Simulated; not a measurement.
# C2H4O: vertical energies of changing the electron count in Python

What does it cost to change the electron count of C2H4O? A script is to give vertical energies of changing the electron count; the system is C2H4O. SMILES: CC=O.

All numbers are computed with the Python package of the program. Level of theory: MP2/def2-SVPD.

**Measured values to compare with.**

Acetaldehyde has been measured as a gas and as a molecule held in cold ices. Rotational constants have been determined for the doubly deuterated species CHD₂CHO in its ground vibrational state, by millimetre and submillimetre spectroscopy of low-pressure gas at room temperature. For the Out configuration, of $C_1$ symmetry, $A = 45141.6390(39)$, $B = 9176.20044(90)$ and $C = 8187.14615(81)$ MHz; for the higher-energy In configuration, of $C_s$ symmetry, $A = 47940.4115(57)$, $B = 8778.6906(14)$ and $C = 8175.0645(13)$ MHz [1].

In the singly deuterated species CH₂DCHO, the Out configuration lies above the In configuration by $15.55866(4)$ cm$^{-1}$, a value quoted from earlier work [1]. This is purely a difference in zero-point energy: a static calculation gives the two configurations the same energy.

The infrared bands come from ices, so the surroundings may shift them from their gas-phase positions. The C=O stretch lies at $1732.2$ cm$^{-1}$ in CO ice at 15 K [2], and at $1728$ cm$^{-1}$ for acetaldehyde formed in ultraviolet-irradiated CO:CH₄ ice, where a contribution from formaldehyde was assumed to be absent because none was seen on desorption [4]. In CH₃CH¹⁸O, formed in a reactive ice at 10 K, it lies at $1677$ cm$^{-1}$ [3], mainly because of the heavier oxygen.

The band of the symmetric CH₃ deformation mixed with CH wagging is at $1349.4$ cm$^{-1}$ in CO ice at 15 K [2]. In CH₃CH¹⁸O the CH₃ deformation is at $1351$ cm$^{-1}$ and the C–C stretch at $1133$ cm$^{-1}$, both within 1 cm$^{-1}$ of their positions in the main isotopologue [3].

In photoionisation mass spectrometry of the gas formed during CO₂ hydrogenation over activated CuFeO₂, the signal at $m/z = 44$ has an inflection at a photon energy of $10.25$ eV, assigned to acetaldehyde after other species of that mass were excluded [5]. The inflection served to identify the molecule and is not a precise ionisation energy.

Sources

[1] "Millimetre and sub-millimetre spectroscopy of doubly deuterated acetaldehyde (CHD2CHO) and first detection towards IRAS 16293-2422" (2023, arXiv:2301.06315)
[2] "Infrared spectra of complex organic molecules in astronomically relevant ice matrices. I. Acetaldehyde, ethanol, and dimethyl ether" (2017, arXiv:1712.04796)
[3] "Formation of complex molecules in translucent clouds: Acetaldehyde, vinyl alcohol, ketene, and ethanol via nonenergetic processing of C2H2 ice" (2020, arXiv:2002.06971)
[4] "Formation of NH2CHO and CH3CHO upon UV photoprocessing of interstellar ice analogs" (2020, arXiv:2004.01151)
[5] "Ambient-pressure hydrogenation of CO2 into long-chain olefins" (2022, doi:10.1038/s41467-022-29971-5)

The values used for the comparison:

“Study of the Synchrotron Photoionization Oxidation of Alpha-Angelica Lactone (AAL) Initiated by O(3P) at 298, 550, and 700 K”, 2021, pmc:8271512 reports, for the gas of C2H4O: ionisation energy 10.18 ± 0.05 eV (adiabatic).

The results are compared with them further down.

**1. The structure**

Bond lengths: C1–C2 1.498 Å, C2–O3 1.226 Å, C1–H4 1.092 Å, C1–H5 1.092 Å, C1–H6 1.093 Å, C2–H7 1.103 Å. Angles: C1–C2–O3 123.4°, C1–C2–H7 115.6°, O3–C2–H7 121.0°, C2–C1–H4 109.1°, C2–C1–H5 109.1°, C2–C1–H6 110.1°, H4–C1–H5 109.7°, H4–C1–H6 109.4°, H5–C1–H6 109.4°.

The script holds or builds the structure itself.

**2. The code**

Input file run_ip.py:

```python
"""Removing and adding an electron on C2H4O at fixed geometry."""

import dft as az


def energy(molecule, charge=0, unpaired=0):
    calc = (
        molecule.calculation()
        .basis(gaussian="def2-SVPD")
        .correlation("MP2")
    )
    if charge:
        calc = calc.charge(charge)
    if unpaired:
        calc = calc.spin("collinear", total=unpaired)
    return calc.run(threads=1).report["free_energy_ev"]

geometry_ang = [
    ("C", (-0.6262, -0.0208, -0.1759)),
    ("C", (0.814, 0.033, 0.2312)),
    ("O", (1.6034, -0.8874, 0.0468)),
    ("H", (-0.8279, 0.7863, -0.884)),
    ("H", (-1.2531, 0.1022, 0.7103)),
    ("H", (-0.8471, -0.9817, -0.647)),
    ("H", (1.1369, 0.9684, 0.7186)),
]
geometry = az.Crystal.molecule()
for symbol, xyz in geometry_ang:
    geometry = geometry.atom(symbol, xyz)

# delta-SCF style differences, no relaxation
parent = energy(geometry, 0, 0)
cation = energy(geometry, 1, 1)
print(f"E(N)   = {parent:.5f} eV")
print(f"E(N-1) = {cation:.5f} eV  (1 unpaired)")
print(f"vertical ionisation energy {cation - parent:.3f} eV")
anion = energy(geometry, -1, 1)
print(f"E(N+1) = {anion:.5f} eV  (1 unpaired)")
print(f"vertical electron affinity {parent - anion:.3f} eV" + ("" if anion < parent else " (unbound in this basis)"))
print(f"fundamental gap IP - EA = {cation + anion - 2 * parent:.3f} eV")
```

**3. What the engine is handed**

The package turns the script's settings into the engine's input (first run):

```yaml
crystal:
  periodic: [false, false, false]
  atoms:
    - { symbol: C, position_ang: [-0.6262, -0.0208, -0.1759] }
    - { symbol: C, position_ang: [0.814, 0.033, 0.2312] }
    - { symbol: O, position_ang: [1.6034, -0.8874, 0.0468] }
    - { symbol: H, position_ang: [-0.8279, 0.7863, -0.884] }
    - { symbol: H, position_ang: [-1.2531, 0.1022, 0.7103] }
    - { symbol: H, position_ang: [-0.8471, -0.9817, -0.647] }
    - { symbol: H, position_ang: [1.1369, 0.9684, 0.7186] }
basis:
  gaussian:
    orbitals: def2-SVPD
correlation:
  method: mp2
```

**4. Running it**

Started as:

```sh
$ python run_ip.py
```

Output:

```text
E(N)   = -4171.12460 eV
E(N-1) = -4160.48405 eV  (1 unpaired)
vertical ionisation energy 10.641 eV
E(N+1) = -4169.30424 eV  (1 unpaired)
vertical electron affinity -1.820 eV (unbound in this basis)
fundamental gap IP - EA = 12.461 eV
```

Run time: 4.5 s. Hardware: 1 thread of Intel Xeon 6975P-C (Granite Rapids), shared host; peak memory 0.27 GiB.

**5. What changed from run to run**

The engine's inputs for the other runs:

Run 2, against run 1:

```diff
@@ -13,0 +14,4 @@
+magnetization:
+  spin_polarized: true
+  initial_magnetization: 1.0
+total_charge: 1.0
```

Run 3, against run 1:

```diff
@@ -13,0 +14,4 @@
+magnetization:
+  spin_polarized: true
+  initial_magnetization: 1.0
+total_charge: -1.0
```

**6. What each run gave**

From the records of these 3 runs:

```csv
run,system,unpaired or total moment,energy (eV),<S²>,iterations in all,CPU time (s)
1,C2H4O,not set,-4171.1246,0.00,12,0.67
2,"C2H4O, charge +1",1,-4160.4841,0.78,36,1.2
3,"C2H4O, charge -1",1,-4169.3042,0.77,52,2.2
```

Totals carry meaning only in balanced differences at one level of theory.

**7. Summary of results**

| quantity | value |
| --- | --- |
| vertical ionisation energy | 10.641 eV |
| vertical electron affinity | -1.820 eV |
| runs compared | 3 |

The ionisation energy is a difference of two total energies at the neutral geometry. Measured ionisation energy of C2H4O: 10.18 eV (“Study of the Synchrotron Photoionization Oxidation of Alpha-Angelica Lactone (AAL) Initiated by O(3P) at 298, 550, and 700 K”, 2021, pmc:8271512). This calculation gives 10.64 eV (+4.5 %). 2 values of this kind are on record (10.18 to 10.25 eV); this one was drawn at random among those near the lowest, those with a stated uncertainty first. The calculated value is vertical, at the geometry of the script. The added electron isn't bound in this basis, so the negative affinity reflects the basis as much as the molecule. At this unrelaxed geometry removing an electron costs 10.64 eV and an added one is unbound in this basis (by 1.82 eV). Notes:
- The geometry is a force-field or estimated start, not a minimum of this method, and the basis set is short of its limit. All parts are taken at fixed geometry, without zero-point energy. At an unrelaxed start these energies can be a whole eV from those at the minimum, and a small affinity can change sign.
- A negative electron affinity means that the anion is unbound here; its size hangs on the basis and tends to about zero as the basis grows, and so does its part in any gap built on it.
